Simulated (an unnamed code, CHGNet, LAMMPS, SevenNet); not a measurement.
Zinc-blende ZnTe, elastic constant C12

Reference value: 40.7 GPa (measured, temperature not stated, not corrected to a static lattice; as tabulated in Oses et al. (2018), arXiv:1811.08464).

```csv
level (code),value (GPa),cell (Å³/atom),difference (%)
Stillinger–Weber CdTeZnSeHgS0.sw (LAMMPS),40.1,28.39,-1.5
CHGNet 0.3.0 (CHGNet),55.9,29.67,+37
SevenNet-0 (SevenNet),36.2,29.56,-11.1
LDA (unnamed code),44.2,26.93,+8.6
PBE (unnamed code),33.4,29.49,-17.9
PBEsol (unnamed code),39.9,27.90,-2.0
r²SCAN (unnamed code),38.8,28.56,-4.7
HSE06 (unnamed code),36.9,29.01,-9.3
PBE0 (unnamed code),37.6,28.92,-7.6
```

Leaving aside Stillinger–Weber CdTeZnSeHgS0.sw, which can be fitted to such values or carry a doubt: The reference's temperature isn't stated, so close values are not ranked against it. Off by more than 25 % (a bound picked here): CHGNet 0.3.0 (+37 %).

The measured value isn't corrected to a static lattice, so vibrations enter the comparison.  Stillinger–Weber CdTeZnSeHgS0.sw: the potential file covers more elements than this solid holds. Each level is taken at its own relaxed cell. Cutoffs and k meshes differ between the levels. The unnamed code's density-functional and Hartree–Fock values are scalar-relativistic unless marked +SOC, with PAW data made under PBE.

Empirical potentials (Stillinger–Weber CdTeZnSeHgS0.sw) are fitted to chosen data, which need not cover the solid at hand: agreement can be built in, and what lay outside the fit can be far off. Machine-learned potentials (CHGNet 0.3.0, SevenNet-0) are trained on DFT data, which may include these solids.

Differences are worked out from the printed values.

The unnamed code is an electronic-structure program.
